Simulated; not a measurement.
# CHAlP (doublet): one geometry, many settings, part 2 of 2

Gaussian basis; the settings change from run to run. The steps go on from the part before.

## Step 6: BCCD on UHF/cc-pVDZ

in.yaml

```yaml
crystal:
  periodic: [false, false, false]
  atoms:
    - {symbol: C, position_ang: [0.000000, 0.039970, 2.541179]}
    - {symbol: Al, position_ang: [0.000000, -0.007874, 0.644798]}
    - {symbol: P, position_ang: [0.000000, -0.053217, -1.505512]}
    - {symbol: H, position_ang: [0.000000, 1.369829, -1.277445]}
basis:
  gaussian: {orbitals: cc-pVDZ}
magnetization: {spin_polarized: true, initial_magnetization: 1}
hamiltonian: {pseudopotentials: {relativity: none}}
correlation: {method: bccd, electrons: valence}
```

Run with:

```bash
$ dft run in.yaml --threads 1 --pin off --events-out ev --progress --plain --max-ram 2393MiB
```

Log:

```text
Functional definition: HF
  name "HF"
  cite "Fock, Z. Phys. 61, 126 (1930) doi:10.1007/BF01340294"
  parent pbe
  exchange = exact_x
  correlation = 0
552 factors; integrals over basis functions are off by at most 1.2e-3 eV
mean field evaluation 1: about -16893.1540 eV, gradient 1.3e1 eV
mean field evaluation 2: about -16893.1578 eV, gradient 1.3e1 eV
mean field evaluation 4: about -16895.1769 eV, gradient 2.5e0 eV
mean field evaluation 8: about -16895.3172 eV, gradient 1.3e-1 eV
mean field evaluation 16: about -16895.8017 eV, gradient 2.4e-1 eV
mean field evaluation 32: about -16895.7577 eV, gradient 3.0e-1 eV
mean field evaluation 64: about -16895.4170 eV, gradient 3.3e-5 eV
mean field evaluation 96: about -16895.3149 eV, gradient 7.3e-3 eV
mean field evaluation 128: about -16895.5722 eV, gradient 3.6e0 eV
mean field evaluation 160: about -16895.8934 eV, gradient 2.5e-6 eV
mean field evaluation 192: about -16895.8847 eV, gradient 4.5e-1 eV
mean field evaluation 224: about -16895.4168 eV, gradient 2.0e-2 eV
mean field evaluation 256: about -16895.2759 eV, gradient 2.5e-1 eV
mean field evaluation 288: about -16895.9901 eV, gradient 6.1e-2 eV
mean field evaluation 320: about -16895.6027 eV, gradient 4.8e0 eV
mean field evaluation 352: about -16895.6088 eV, gradient 3.9e-2 eV
mean field evaluation 384: about -16895.9182 eV, gradient 1.3e-1 eV
mean field evaluation 416: about -16895.9833 eV, gradient 1.3e-1 eV
mean field evaluation 448: about -16895.8568 eV, gradient 1.7e0 eV
mean field evaluation 480: about -16895.5033 eV, gradient 1.2e0 eV
mean field evaluation 512: about -16893.6293 eV, gradient 9.1e0 eV
mean field evaluation 544: about -16895.8931 eV, gradient 2.2e-1 eV
mean field evaluation 576: about -16894.2845 eV, gradient 3.0e0 eV
mean field evaluation 608: about -16895.6625 eV, gradient 1.5e0 eV
mean field evaluation 640: about -16895.5029 eV, gradient 1.1e0 eV
mean field evaluation 672: about -16895.2636 eV, gradient 2.6e-1 eV
mean field evaluation 704: about -16895.3218 eV, gradient 1.4e-1 eV
mean field evaluation 736: about -16895.2813 eV, gradient 1.3e-1 eV
mean field evaluation 768: about -16895.3500 eV, gradient 1.9e-1 eV
mean field evaluation 800: about -16894.3487 eV, gradient 1.6e0 eV
mean field evaluation 832: about -16893.5955 eV, gradient 1.3e0 eV
mean field evaluation 864: about -16892.7384 eV, gradient 3.5e0 eV
mean field evaluation 896: about -16890.8720 eV, gradient 9.4e0 eV
mean field evaluation 928: about -16895.6645 eV, gradient 4.5e-2 eV
mean field evaluation 960: about -16895.5816 eV, gradient 6.7e-2 eV
mean field evaluation 992: about -16895.5352 eV, gradient 1.1e0 eV
mean field evaluation 1024: about -16895.8045 eV, gradient 7.7e-3 eV
mean field evaluation 1056: about -16894.6694 eV, gradient 6.2e0 eV
mean field evaluation 1088: about -16895.4170 eV, gradient 4.8e-3 eV
mean field evaluation 1120: about -16893.9837 eV, gradient 5.5e-1 eV
mean field evaluation 1152: about -16894.1347 eV, gradient 1.9e-2 eV
mean field evaluation 1184: about -16894.1825 eV, gradient 3.4e-1 eV
mean field evaluation 1216: about -16894.1740 eV, gradient 2.1e-1 eV
mean field evaluation 1248: about -16895.7895 eV, gradient 2.2e-1 eV
mean field evaluation 1280: about -16894.1351 eV, gradient 3.1e-4 eV
mean field -16895.99048023 eV, -620.9161976349 hartree, gradient 7.4e-6 eV, S^2 1.759093; 37 other end points of the search recorded, 0 dependent functions left out
determinant -16895.99048023 eV, -620.9161976349 hartree, with singles and doubles -16903.52691445 eV, -621.1931564841 hartree
determinant -16895.89337804 eV, -620.9126291950 hartree, with singles and doubles -16903.35078562 eV, -621.1866838688 hartree
determinant -16895.88709627 eV, -620.9123983443 hartree, with singles and doubles -16903.34835790 eV, -621.1865946517 hartree
determinant -16895.80456167 eV, -620.9093652538 hartree, with singles and doubles -16903.49405869 eV, -621.1919490569 hartree
determinant -16895.78787353 eV, -620.9087519757 hartree, with singles and doubles -16903.50100574 eV, -621.1922043563 hartree
determinant -16895.66451662 eV, -620.9042186929 hartree, with singles and doubles -16903.21301919 eV, -621.1816210459 hartree
determinant -16895.60877109 eV, -620.9021700827 hartree, with singles and doubles -16903.20859678 eV, -621.1814585254 hartree
determinant -16895.60773475 eV, -620.9021319976 hartree, with singles and doubles -16903.20577186 eV, -621.1813547116 hartree
determinant -16895.58179911 eV, -620.9011788807 hartree, with singles and doubles -16903.17536696 eV, -621.1802373521 hartree
determinant -16895.41700732 eV, -620.8951228941 hartree, with singles and doubles -16903.30424132 eV, -621.1849733974 hartree
determinant -16895.26511404 eV, -620.8895409190 hartree, with singles and doubles -16902.90692889 eV, -621.1703724350 hartree
determinant -16895.15121404 eV, -620.8853551711 hartree, with singles and doubles -16903.00881660 eV, -621.1741167390 hartree
determinant -16894.33609482 eV, -620.8554000923 hartree, with singles and doubles -16902.44611030 eV, -621.1534376640 hartree
determinant -16894.13512009 eV, -620.8480144071 hartree, with singles and doubles -16902.32227350 eV, -621.1488867455 hartree
determinant -16893.32723936 eV, -620.8183253380 hartree, with singles and doubles -16900.19258120 eV, -621.0706219970 hartree
determinant -16895.99048023 eV, -620.9161976349 hartree, with singles and doubles -16903.57168533 eV, -621.1948017835 hartree
determinant -16895.89337804 eV, -620.9126291950 hartree, with singles and doubles -16903.45378290 eV, -621.1904689491 hartree
determinant -16895.88709627 eV, -620.9123983443 hartree, with singles and doubles -16903.45259374 eV, -621.1904252483 hartree
determinant -16895.80456167 eV, -620.9093652538 hartree, with singles and doubles -16903.52504143 eV, -621.1930876517 hartree
determinant -16895.78787353 eV, -620.9087519757 hartree, with singles and doubles -16903.52542931 eV, -621.1931019062 hartree
determinant -16895.66451662 eV, -620.9042186929 hartree, with singles and doubles -16903.36806315 eV, -621.1873188063 hartree
determinant -16895.60877109 eV, -620.9021700827 hartree, with singles and doubles -16903.36093022 eV, -621.1870566760 hartree
determinant -16895.60773475 eV, -620.9021319976 hartree, with singles and doubles -16903.36232064 eV, -621.1871077730 hartree
determinant -16895.58179911 eV, -620.9011788807 hartree, with singles and doubles -16903.32809848 eV, -621.1858501320 hartree
determinant -16895.41700732 eV, -620.8951228941 hartree, with singles and doubles -16903.34149519 eV, -621.1863424517 hartree
determinant -16895.15121404 eV, -620.8853551711 hartree, with singles and doubles -16903.02220096 eV, -621.1746086054 hartree
11 core orbitals not correlated: weight in the atoms' cores, before any rotation towards them, 1.000 or more for the frozen orbitals, at most 0.000 for the correlated occupied ones
reference -16895.99048023 eV, -620.9161976349 hartree; 7, 6 occupied and 37, 38 virtual orbitals, 552 factors
second order -6.11817913 eV of doubles, -0.00000000 eV of singles
cycle   1  -7.53500914 eV  change    4.6e-2 eV  update   3.1e-2
cycle   2  -7.54582085 eV  change   -1.1e-2 eV  update   8.3e-3
cycle   3  -7.53969041 eV  change    6.1e-3 eV  update   5.3e-3
cycle   4  -7.53721190 eV  change    2.5e-3 eV  update   3.2e-3
cycle   5  -7.53723429 eV  change   -2.2e-5 eV  update   2.5e-3
cycle   6  -7.53788133 eV  change   -6.5e-4 eV  update   2.0e-3
cycle   7  -7.53774396 eV  change    1.4e-4 eV  update   1.7e-3
cycle   8  -7.53798520 eV  change   -2.4e-4 eV  update   1.4e-3
cycle   9  -7.53819362 eV  change   -2.1e-4 eV  update   1.1e-3
cycle  10  -7.53830026 eV  change   -1.1e-4 eV  update   8.3e-4
cycle  11  -7.53823356 eV  change    6.7e-5 eV  update   6.6e-4
cycle  12  -7.53813010 eV  change    1.0e-4 eV  update   5.5e-4
cycle  13  -7.53828678 eV  change   -1.6e-4 eV  update   4.9e-4
cycle  14  -7.53862098 eV  change   -3.3e-4 eV  update   4.2e-4
cycle  15  -7.53864602 eV  change   -2.5e-5 eV  update   3.4e-4
cycle  16  -7.53928288 eV  change   -6.4e-4 eV  update   2.7e-4
cycle  17  -7.53963722 eV  change   -3.5e-4 eV  update   1.9e-4
cycle  18  -7.53971553 eV  change   -7.8e-5 eV  update   1.3e-4
cycle  19  -7.53995306 eV  change   -2.4e-4 eV  update   9.3e-5
cycle  20  -7.53997896 eV  change   -2.6e-5 eV  update   6.8e-5
cycle  21  -7.54005096 eV  change   -7.2e-5 eV  update   5.5e-5
cycle  22  -7.54009570 eV  change   -4.5e-5 eV  update   4.5e-5
cycle  23  -7.54011493 eV  change   -1.9e-5 eV  update   3.9e-5
cycle  24  -7.54013662 eV  change   -2.2e-5 eV  update   3.5e-5
cycle  25  -7.54016462 eV  change   -2.8e-5 eV  update   3.2e-5
cycle  26  -7.54017404 eV  change   -9.4e-6 eV  update   2.9e-5
cycle  27  -7.54018700 eV  change   -1.3e-5 eV  update   2.7e-5
cycle  28  -7.54019055 eV  change   -3.6e-6 eV  update   2.4e-5
cycle  29  -7.54016882 eV  change    2.2e-5 eV  update   2.0e-5
cycle  30  -7.54017182 eV  change   -3.0e-6 eV  update   1.6e-5
cycle  31  -7.54015576 eV  change    1.6e-5 eV  update   1.5e-5
cycle  32  -7.54014739 eV  change    8.4e-6 eV  update   1.3e-5
cycle  33  -7.54013965 eV  change    7.7e-6 eV  update   1.2e-5
WARN: the results are in doubt because among natural orbitals the method converges to other amplitudes
Total energy: -16903.53061988 eV, -621.1932926561 hartree
In doubt: among natural orbitals the method converges to other amplitudes
```

It took 74 s on 1 thread of Arm Neoverse V1, shared host.

From the report: ⟨S²⟩ of the determinant 1.759 (pure doublet: 0.75); correlation -7.5401 eV; largest double amplitude 0.09. The determinant is far from a pure spin state, so its energy mixes those of several spin states (harmless only where they are near-degenerate, as at dissociation). Mind the lines of doubt at the end of the log.

## Step 7: The runs in one table

 † marks a result that the program doubts.

```tsv
level	correlated	functions	energy (eV)	time
HF/cc-pVDZ		55	-16895.2346	2.1 s
CASSCF(1,10)/6-31G (excited root 2 of an average)		37	-16887.2774	3.7 s
NEVPT4(SD)(5,5)/6-31G	outside noble gas	37	-16897.3806	4.5 s
CCSD(T)/STO-3G (on r2SCAN orbitals) †	valence	24	-16701.7981	30 s
BCCD on UHF/cc-pVDZ †	valence	55	-16903.5306	74 s
```

## Step 8: Summary of results

What follows sums up all 2 parts.

| quantity | value |
| --- | --- |
| runs | 5 |
| quickest | HF/cc-pVDZ, 2.1 s |
| slowest | BCCD on UHF/cc-pVDZ †, 74 s |

What this shows: Total energies in different bases, with other cores or another treatment of relativity can't be set against each other. BCCD on UHF/cc-pVDZ † took 34 times as long as HF/cc-pVDZ; the jobs differ in more than the method.
